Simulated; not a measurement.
# CH2B (doublet): CAM-B3LYP, wB97X-V, wB97M-V over a scan of the scale of all distances, cc-pVDZ, part 2 of 3

Gaussian basis; cc-pVDZ, all electrons in the functionals. Earlier steps stand in the parts before.

## 15. wB97X-V, 1.747

The input, in.yaml:

```yaml
crystal:
  periodic: [false, false, false]
  atoms:
    - {symbol: B, position_ang: [0.000000, 0.000000, 1.443897]}
    - {symbol: C, position_ang: [0.000000, 0.000000, -0.970186]}
    - {symbol: H, position_ang: [0.000000, -1.616251, -1.963093]}
    - {symbol: H, position_ang: [0.000000, 1.616251, -1.963093]}
basis:
  gaussian: {orbitals: cc-pVDZ}
magnetization: {spin_polarized: true, initial_magnetization: 1}
hamiltonian: {xc: {name: wB97X-V}}
```

Command:

```console
dft run in.yaml --threads 1 --pin off --events-out ev --progress --plain --max-ram 2393MiB
```

The log of the run (excerpt; [...] marks lines left out):

```text
Functional definition: wB97X-V
  name "wB97X-V"
  cite "Mardirossian & Head-Gordon, Phys. Chem. Chem. Phys. 16, 9904 (2014) doi:10.1039/C3CP54374A"
  cite "Becke, J. Chem. Phys. 107, 8554 (1997) doi:10.1063/1.475007"
  cite "Vydrov & Van Voorhis, J. Chem. Phys. 133, 244103 (2010) doi:10.1063/1.3521275"
[...]
      + integral(e_c_pw_opposite_spin*poly(b97_u_opposite, cos0, cos1)) + vv10(b, c)
356 factors; integrals over basis functions are off by at most 1.1e-3 eV
125 factors; integrals over basis functions are off by at most 2.4e-5 eV
[...]
mean field -1731.08005317 eV, -63.6160185856 hartree, gradient 1.5e-5 eV, S^2 1.192929; 3 other end points of the search recorded, 0 dependent functions left out
reference -1731.08005249 eV, -63.6160185607 hartree; 7, 6 occupied and 31, 32 virtual orbitals, 356 factors
Total energy: -1731.08005249 eV, -63.6160185607 hartree
```

Run time: 3.7 s. Hardware: 1 thread of Arm Neoverse V1, shared host.

From the report: ⟨S²⟩ of the determinant 1.193 (pure doublet: 0.75).

From 1.000: +9.809 eV.

## 16. wB97X-V, 2.039

The input, in.yaml:

```yaml
crystal:
  periodic: [false, false, false]
  atoms:
    - {symbol: B, position_ang: [0.000000, 0.000000, 1.685236]}
    - {symbol: C, position_ang: [0.000000, 0.000000, -1.132346]}
    - {symbol: H, position_ang: [0.000000, -1.886397, -2.291212]}
    - {symbol: H, position_ang: [0.000000, 1.886397, -2.291212]}
basis:
  gaussian: {orbitals: cc-pVDZ}
magnetization: {spin_polarized: true, initial_magnetization: 1}
hamiltonian: {xc: {name: wB97X-V}}
```

Same command.

The log of the run (excerpt; [...] marks lines left out):

```text
Functional definition: wB97X-V
  name "wB97X-V"
  cite "Mardirossian & Head-Gordon, Phys. Chem. Chem. Phys. 16, 9904 (2014) doi:10.1039/C3CP54374A"
  cite "Becke, J. Chem. Phys. 107, 8554 (1997) doi:10.1063/1.475007"
  cite "Vydrov & Van Voorhis, J. Chem. Phys. 133, 244103 (2010) doi:10.1063/1.3521275"
[...]
      + integral(e_c_pw_opposite_spin*poly(b97_u_opposite, cos0, cos1)) + vv10(b, c)
350 factors; integrals over basis functions are off by at most 1.0e-3 eV
125 factors; integrals over basis functions are off by at most 2.3e-5 eV
[...]
mean field -1728.97520485 eV, -63.5386668368 hartree, gradient 1.8e-6 eV, S^2 2.217528; 12 other end points of the search recorded, 0 dependent functions left out
reference -1728.97520530 eV, -63.5386668533 hartree; 7, 6 occupied and 31, 32 virtual orbitals, 350 factors
Total energy: -1728.97520530 eV, -63.5386668533 hartree
```

Run time: 22 s. Hardware: 1 thread of Arm Neoverse V1, shared host.

From the report: ⟨S²⟩ of the determinant 2.218 (pure doublet: 0.75). The determinant is far from a pure spin state, so its energy mixes those of several spin states (harmless only where they are near-degenerate, as at dissociation).

From 1.000: +11.914 eV.

## 17. wB97X-V, 2.401

The input, in.yaml:

```yaml
crystal:
  periodic: [false, false, false]
  atoms:
    - {symbol: B, position_ang: [0.000000, 0.000000, 1.984429]}
    - {symbol: C, position_ang: [0.000000, 0.000000, -1.333381]}
    - {symbol: H, position_ang: [0.000000, -2.221304, -2.697989]}
    - {symbol: H, position_ang: [0.000000, 2.221304, -2.697989]}
basis:
  gaussian: {orbitals: cc-pVDZ}
magnetization: {spin_polarized: true, initial_magnetization: 1}
hamiltonian: {xc: {name: wB97X-V}}
```

Same command.

The log of the run (excerpt; [...] marks lines left out):

```text
Functional definition: wB97X-V
  name "wB97X-V"
  cite "Mardirossian & Head-Gordon, Phys. Chem. Chem. Phys. 16, 9904 (2014) doi:10.1039/C3CP54374A"
  cite "Becke, J. Chem. Phys. 107, 8554 (1997) doi:10.1063/1.475007"
  cite "Vydrov & Van Voorhis, J. Chem. Phys. 133, 244103 (2010) doi:10.1063/1.3521275"
[...]
      + integral(e_c_pw_opposite_spin*poly(b97_u_opposite, cos0, cos1)) + vv10(b, c)
354 factors; integrals over basis functions are off by at most 4.2e-4 eV
125 factors; integrals over basis functions are off by at most 3.4e-5 eV
[...]
mean field -1728.08880517 eV, -63.5060922494 hartree, gradient 1.4e-6 eV, S^2 2.599447; 18 other end points of the search recorded, 0 dependent functions left out
reference -1728.08880616 eV, -63.5060922858 hartree; 7, 6 occupied and 31, 32 virtual orbitals, 354 factors
Total energy: -1728.08880616 eV, -63.5060922858 hartree
```

It took 48 s on 1 thread of Arm Neoverse V1, shared host.

From the report: ⟨S²⟩ of the determinant 2.599 (pure doublet: 0.75). The determinant is far from a pure spin state, so its energy mixes those of several spin states (harmless only where they are near-degenerate, as at dissociation).

From 1.000: +12.801 eV.

## 18. wB97M-V, 0.878

The input, in.yaml:

```yaml
crystal:
  periodic: [false, false, false]
  atoms:
    - {symbol: B, position_ang: [0.000000, 0.000000, 0.725668]}
    - {symbol: C, position_ang: [0.000000, 0.000000, -0.487592]}
    - {symbol: H, position_ang: [0.000000, -0.812289, -0.986603]}
    - {symbol: H, position_ang: [0.000000, 0.812289, -0.986603]}
basis:
  gaussian: {orbitals: cc-pVDZ}
magnetization: {spin_polarized: true, initial_magnetization: 1}
hamiltonian: {xc: {name: wB97M-V}}
output: {orbitals: {seedname: orbitals}}
```

Same command.

The log of the run (excerpt; [...] marks lines left out):

```text
Functional definition: wB97M-V
  name "wB97M-V"
  cite "Mardirossian & Head-Gordon, J. Chem. Phys. 144, 214110 (2016) doi:10.1063/1.4952647"
  cite "Becke, J. Chem. Phys. 107, 8554 (1997) doi:10.1063/1.475007"
  cite "Vydrov & Van Voorhis, J. Chem. Phys. 133, 244103 (2010) doi:10.1063/1.3521275"
  # Of w^i u^j: cxij and so on, Table III.
[...]
  gx(w, u) = 1 - cx + cx01*u + cx10*w
[...]
350 factors; integrals over basis functions are off by at most 6.2e-4 eV
125 factors; integrals over basis functions are off by at most 5.2e-6 eV
[...]
mean field -1738.47232894 eV, -63.8876797097 hartree, gradient 5.8e-6 eV, S^2 0.756086; 0 other end points of the search recorded, 0 dependent functions left out
reference -1738.47235738 eV, -63.8876807549 hartree; 7, 6 occupied and 31, 32 virtual orbitals, 350 factors
Total energy: -1738.47235738 eV, -63.8876807549 hartree
```

Wall time 2.5 s (1 thread of Arm Neoverse V1, shared host).

From the report: ⟨S²⟩ of the determinant 0.756 (pure doublet: 0.75).

## 19. wB97M-V, 1.000

The input, in.yaml:

```yaml
crystal:
  periodic: [false, false, false]
  atoms:
    - {symbol: B, position_ang: [0.000000, 0.000000, 0.826501]}
    - {symbol: C, position_ang: [0.000000, 0.000000, -0.555344]}
    - {symbol: H, position_ang: [0.000000, -0.925158, -1.123694]}
    - {symbol: H, position_ang: [0.000000, 0.925158, -1.123694]}
basis:
  gaussian: {orbitals: cc-pVDZ}
magnetization: {spin_polarized: true, initial_magnetization: 1}
hamiltonian: {xc: {name: wB97M-V}}
output: {orbitals: {seedname: orbitals}}
```

The command is unchanged.

The log of the run (excerpt; [...] marks lines left out):

```text
Functional definition: wB97M-V
  name "wB97M-V"
  cite "Mardirossian & Head-Gordon, J. Chem. Phys. 144, 214110 (2016) doi:10.1063/1.4952647"
  cite "Becke, J. Chem. Phys. 107, 8554 (1997) doi:10.1063/1.475007"
  cite "Vydrov & Van Voorhis, J. Chem. Phys. 133, 244103 (2010) doi:10.1063/1.3521275"
  # Of w^i u^j: cxij and so on, Table III.
[...]
  gx(w, u) = 1 - cx + cx01*u + cx10*w
[...]
350 factors; integrals over basis functions are off by at most 9.2e-4 eV
125 factors; integrals over basis functions are off by at most 4.4e-6 eV
[...]
mean field -1740.44860649 eV, -63.9603065701 hartree, gradient 1.9e-5 eV, S^2 0.760816; 1 other end points of the search recorded, 0 dependent functions left out
reference -1740.44863565 eV, -63.9603076418 hartree; 7, 6 occupied and 31, 32 virtual orbitals, 350 factors
Total energy: -1740.44863565 eV, -63.9603076418 hartree
```

Run time: 3 s. Hardware: 1 thread of Arm Neoverse V1, shared host.

From the report: ⟨S²⟩ of the determinant 0.761 (pure doublet: 0.75).

## 20. wB97M-V, 1.119

The input, in.yaml:

```yaml
crystal:
  periodic: [false, false, false]
  atoms:
    - {symbol: B, position_ang: [0.000000, 0.000000, 0.924855]}
    - {symbol: C, position_ang: [0.000000, 0.000000, -0.621430]}
    - {symbol: H, position_ang: [0.000000, -1.035252, -1.257414]}
    - {symbol: H, position_ang: [0.000000, 1.035252, -1.257414]}
basis:
  gaussian: {orbitals: cc-pVDZ}
magnetization: {spin_polarized: true, initial_magnetization: 1}
hamiltonian: {xc: {name: wB97M-V}}
output: {orbitals: {seedname: orbitals}}
```

Launched as before.

The log of the run:

```text
Functional definition: wB97M-V
  name "wB97M-V"
  cite "Mardirossian & Head-Gordon, J. Chem. Phys. 144, 214110 (2016) doi:10.1063/1.4952647"
  cite "Becke, J. Chem. Phys. 107, 8554 (1997) doi:10.1063/1.475007"
  cite "Vydrov & Van Voorhis, J. Chem. Phys. 133, 244103 (2010) doi:10.1063/1.3521275"
  # Of w^i u^j: cxij and so on, Table III.
  parameter omega = 0.3/bohr
  parameter cx = 0.15
  parameter cx01 = 1.007
  parameter cx10 = 0.259
  parameter css00 = 0.443
  parameter css04 = -1.437
  parameter css10 = -4.535
  parameter css20 = -3.390
  parameter css43 = 4.278
  parameter cos00 = 1.000
  parameter cos10 = 1.358
  parameter cos20 = 2.924
  parameter cos21 = -8.812
  parameter cos60 = -1.390
  parameter cos61 = 9.142
  parameter b = 6.0
  parameter c = 0.01
  gx(w, u) = 1 - cx + cx01*u + cx10*w
  gss(w, u) = css00 + css04*u^4 + css10*w + css20*w^2 + css43*w^4*u^3
  gos(w, u) = cos00 + cos10*w + (cos20 + cos21*u)*w^2 + (cos60 + cos61*u)*w^6
  exchange = spin_sum(e_x_unif_sr(omega)*gx(b97_w, b97_u_x)) + cx*exact_x_sr(omega) + exact_x_lr(omega)
  correlation = spin_sum(e_c_pw_mod_same_spin*gss(b97_w, b97_u_same))
      + integral(e_c_pw_mod_opposite_spin*gos(b97_w_opposite, b97_u_opposite)) + vv10(b, c)
352 factors; integrals over basis functions are off by at most 1.5e-3 eV
125 factors; integrals over basis functions are off by at most 5.1e-6 eV
mean field evaluation 1: about -1736.1251 eV, gradient 2.4e1 eV
mean field evaluation 2: about -1735.1383 eV, gradient 2.7e1 eV
mean field evaluation 4: about -1739.5333 eV, gradient 9.8e-1 eV
mean field evaluation 8: about -1739.5729 eV, gradient 1.3e-1 eV
mean field evaluation 16: about -1739.5745 eV, gradient 9.8e-5 eV
mean field -1739.57448286 eV, -63.9281831192 hartree, gradient 1.5e-5 eV, S^2 0.770972; 1 other end points of the search recorded, 0 dependent functions left out
reference -1739.57451290 eV, -63.9281842231 hartree; 7, 6 occupied and 31, 32 virtual orbitals, 352 factors
Total energy: -1739.57451290 eV, -63.9281842231 hartree
```

Wall time 3.8 s (1 thread of Arm Neoverse V1, shared host).

From the report: ⟨S²⟩ of the determinant 0.771 (pure doublet: 0.75).

From 1.000: +0.874 eV.

## 21. wB97M-V, 1.277

The input, in.yaml:

```yaml
crystal:
  periodic: [false, false, false]
  atoms:
    - {symbol: B, position_ang: [0.000000, 0.000000, 1.055442]}
    - {symbol: C, position_ang: [0.000000, 0.000000, -0.709174]}
    - {symbol: H, position_ang: [0.000000, -1.181427, -1.434957]}
    - {symbol: H, position_ang: [0.000000, 1.181427, -1.434957]}
basis:
  gaussian: {orbitals: cc-pVDZ}
magnetization: {spin_polarized: true, initial_magnetization: 1}
hamiltonian: {xc: {name: wB97M-V}}
output: {orbitals: {seedname: orbitals}}
```

The command is unchanged.

The log of the run:

```text
Functional definition: wB97M-V
  name "wB97M-V"
  cite "Mardirossian & Head-Gordon, J. Chem. Phys. 144, 214110 (2016) doi:10.1063/1.4952647"
  cite "Becke, J. Chem. Phys. 107, 8554 (1997) doi:10.1063/1.475007"
  cite "Vydrov & Van Voorhis, J. Chem. Phys. 133, 244103 (2010) doi:10.1063/1.3521275"
  # Of w^i u^j: cxij and so on, Table III.
  parameter omega = 0.3/bohr
  parameter cx = 0.15
  parameter cx01 = 1.007
  parameter cx10 = 0.259
  parameter css00 = 0.443
  parameter css04 = -1.437
  parameter css10 = -4.535
  parameter css20 = -3.390
  parameter css43 = 4.278
  parameter cos00 = 1.000
  parameter cos10 = 1.358
  parameter cos20 = 2.924
  parameter cos21 = -8.812
  parameter cos60 = -1.390
  parameter cos61 = 9.142
  parameter b = 6.0
  parameter c = 0.01
  gx(w, u) = 1 - cx + cx01*u + cx10*w
  gss(w, u) = css00 + css04*u^4 + css10*w + css20*w^2 + css43*w^4*u^3
  gos(w, u) = cos00 + cos10*w + (cos20 + cos21*u)*w^2 + (cos60 + cos61*u)*w^6
  exchange = spin_sum(e_x_unif_sr(omega)*gx(b97_w, b97_u_x)) + cx*exact_x_sr(omega) + exact_x_lr(omega)
  correlation = spin_sum(e_c_pw_mod_same_spin*gss(b97_w, b97_u_same))
      + integral(e_c_pw_mod_opposite_spin*gos(b97_w_opposite, b97_u_opposite)) + vv10(b, c)
354 factors; integrals over basis functions are off by at most 9.7e-4 eV
125 factors; integrals over basis functions are off by at most 1.5e-5 eV
mean field evaluation 1: about -1737.0276 eV, gradient 1.0e1 eV
mean field evaluation 2: about -1737.3000 eV, gradient 8.4e0 eV
mean field evaluation 4: about -1737.7283 eV, gradient 2.6e-1 eV
mean field evaluation 8: about -1737.7307 eV, gradient 1.1e-2 eV
mean field evaluation 16: about -1737.0391 eV, gradient 3.7e0 eV
mean field -1737.73066708 eV, -63.8604241389 hartree, gradient 4.5e-5 eV, S^2 0.756153; 2 other end points of the search recorded, 0 dependent functions left out
reference -1737.73069887 eV, -63.8604253075 hartree; 7, 6 occupied and 31, 32 virtual orbitals, 354 factors
Total energy: -1737.73069887 eV, -63.8604253075 hartree
```

Run time: 2.7 s. Hardware: 1 thread of Arm Neoverse V1, shared host.

From the report: ⟨S²⟩ of the determinant 0.756 (pure doublet: 0.75).

From 1.000: +2.718 eV.

## 22. wB97M-V, 1.481

The input, in.yaml:

```yaml
crystal:
  periodic: [false, false, false]
  atoms:
    - {symbol: B, position_ang: [0.000000, 0.000000, 1.224048]}
    - {symbol: C, position_ang: [0.000000, 0.000000, -0.822464]}
    - {symbol: H, position_ang: [0.000000, -1.370159, -1.664191]}
    - {symbol: H, position_ang: [0.000000, 1.370159, -1.664191]}
basis:
  gaussian: {orbitals: cc-pVDZ}
magnetization: {spin_polarized: true, initial_magnetization: 1}
hamiltonian: {xc: {name: wB97M-V}}
output: {orbitals: {seedname: orbitals}}
```

Same command.

The log of the run:

```text
Functional definition: wB97M-V
  name "wB97M-V"
  cite "Mardirossian & Head-Gordon, J. Chem. Phys. 144, 214110 (2016) doi:10.1063/1.4952647"
  cite "Becke, J. Chem. Phys. 107, 8554 (1997) doi:10.1063/1.475007"
  cite "Vydrov & Van Voorhis, J. Chem. Phys. 133, 244103 (2010) doi:10.1063/1.3521275"
  # Of w^i u^j: cxij and so on, Table III.
  parameter omega = 0.3/bohr
  parameter cx = 0.15
  parameter cx01 = 1.007
  parameter cx10 = 0.259
  parameter css00 = 0.443
  parameter css04 = -1.437
  parameter css10 = -4.535
  parameter css20 = -3.390
  parameter css43 = 4.278
  parameter cos00 = 1.000
  parameter cos10 = 1.358
  parameter cos20 = 2.924
  parameter cos21 = -8.812
  parameter cos60 = -1.390
  parameter cos61 = 9.142
  parameter b = 6.0
  parameter c = 0.01
  gx(w, u) = 1 - cx + cx01*u + cx10*w
  gss(w, u) = css00 + css04*u^4 + css10*w + css20*w^2 + css43*w^4*u^3
  gos(w, u) = cos00 + cos10*w + (cos20 + cos21*u)*w^2 + (cos60 + cos61*u)*w^6
  exchange = spin_sum(e_x_unif_sr(omega)*gx(b97_w, b97_u_x)) + cx*exact_x_sr(omega) + exact_x_lr(omega)
  correlation = spin_sum(e_c_pw_mod_same_spin*gss(b97_w, b97_u_same))
      + integral(e_c_pw_mod_opposite_spin*gos(b97_w_opposite, b97_u_opposite)) + vv10(b, c)
358 factors; integrals over basis functions are off by at most 1.3e-3 eV
125 factors; integrals over basis functions are off by at most 2.2e-5 eV
mean field evaluation 1: about -1733.5671 eV, gradient 1.1e1 eV
mean field evaluation 2: about -1733.6293 eV, gradient 1.2e1 eV
mean field evaluation 4: about -1734.5665 eV, gradient 4.4e-1 eV
mean field evaluation 8: about -1734.5766 eV, gradient 4.9e-2 eV
mean field evaluation 16: about -1734.5768 eV, gradient 8.7e-5 eV
mean field -1734.57677498 eV, -63.7445207420 hartree, gradient 8.7e-5 eV, S^2 0.765432; 0 other end points of the search recorded, 0 dependent functions left out
reference -1734.57680933 eV, -63.7445220046 hartree; 7, 6 occupied and 31, 32 virtual orbitals, 358 factors
Total energy: -1734.57680933 eV, -63.7445220046 hartree
```

It took 2.7 s on 1 thread of Arm Neoverse V1, shared host.

From the report: ⟨S²⟩ of the determinant 0.765 (pure doublet: 0.75).

From 1.000: +5.872 eV.

## 23. wB97M-V, 1.747

The input, in.yaml:

```yaml
crystal:
  periodic: [false, false, false]
  atoms:
    - {symbol: B, position_ang: [0.000000, 0.000000, 1.443897]}
    - {symbol: C, position_ang: [0.000000, 0.000000, -0.970186]}
    - {symbol: H, position_ang: [0.000000, -1.616251, -1.963093]}
    - {symbol: H, position_ang: [0.000000, 1.616251, -1.963093]}
basis:
  gaussian: {orbitals: cc-pVDZ}
magnetization: {spin_polarized: true, initial_magnetization: 1}
hamiltonian: {xc: {name: wB97M-V}}
output: {forces: true, orbitals: {seedname: orbitals}}
```

Launched as before.

The log of the run:

```text
Functional definition: wB97M-V
  name "wB97M-V"
  cite "Mardirossian & Head-Gordon, J. Chem. Phys. 144, 214110 (2016) doi:10.1063/1.4952647"
  cite "Becke, J. Chem. Phys. 107, 8554 (1997) doi:10.1063/1.475007"
  cite "Vydrov & Van Voorhis, J. Chem. Phys. 133, 244103 (2010) doi:10.1063/1.3521275"
  # Of w^i u^j: cxij and so on, Table III.
  parameter omega = 0.3/bohr
  parameter cx = 0.15
  parameter cx01 = 1.007
  parameter cx10 = 0.259
  parameter css00 = 0.443
  parameter css04 = -1.437
  parameter css10 = -4.535
  parameter css20 = -3.390
  parameter css43 = 4.278
  parameter cos00 = 1.000
  parameter cos10 = 1.358
  parameter cos20 = 2.924
  parameter cos21 = -8.812
  parameter cos60 = -1.390
  parameter cos61 = 9.142
  parameter b = 6.0
  parameter c = 0.01
  gx(w, u) = 1 - cx + cx01*u + cx10*w
  gss(w, u) = css00 + css04*u^4 + css10*w + css20*w^2 + css43*w^4*u^3
  gos(w, u) = cos00 + cos10*w + (cos20 + cos21*u)*w^2 + (cos60 + cos61*u)*w^6
  exchange = spin_sum(e_x_unif_sr(omega)*gx(b97_w, b97_u_x)) + cx*exact_x_sr(omega) + exact_x_lr(omega)
  correlation = spin_sum(e_c_pw_mod_same_spin*gss(b97_w, b97_u_same))
      + integral(e_c_pw_mod_opposite_spin*gos(b97_w_opposite, b97_u_opposite)) + vv10(b, c)
356 factors; integrals over basis functions are off by at most 1.1e-3 eV
125 factors; integrals over basis functions are off by at most 2.4e-5 eV
mean field evaluation 1: about -1729.1051 eV, gradient 1.0e1 eV
mean field evaluation 2: about -1728.4132 eV, gradient 1.7e1 eV
mean field evaluation 4: about -1730.7559 eV, gradient 8.5e-1 eV
mean field evaluation 8: about -1730.8103 eV, gradient 3.4e-1 eV
mean field evaluation 16: about -1730.8594 eV, gradient 1.9e-2 eV
mean field evaluation 32: about -1730.5045 eV, gradient 2.3e0 eV
mean field -1730.85949096 eV, -63.6079130740 hartree, gradient 2.8e-5 eV, S^2 1.052085; 5 other end points of the search recorded, 0 dependent functions left out
the calculation of the forces begins
reference -1730.85952805 eV, -63.6079144370 hartree; 7, 6 occupied and 31, 32 virtual orbitals, 356 factors
Total energy: -1730.85952805 eV, -63.6079144370 hartree
Atom 0 at     0.000000     0.000000     1.443897 Å, force    -0.000000     0.000000    -3.142343 eV/Å
Atom 1 at     0.000000     0.000000    -0.970186 Å, force    -0.000000     0.000000    -0.096491 eV/Å
Atom 2 at     0.000000    -1.616251    -1.963093 Å, force     0.000000     2.896667     1.619417 eV/Å
Atom 3 at     0.000000     1.616251    -1.963093 Å, force     0.000000    -2.896667     1.619417 eV/Å
Dipole moment:    -0.000000    -0.000000     0.589158 e Å
```

Wall time 4.9 s (1 thread of Arm Neoverse V1, shared host).

From the report: ⟨S²⟩ of the determinant 1.052 (pure doublet: 0.75).

From 1.000: +9.589 eV.

[end of part 2 of 3]
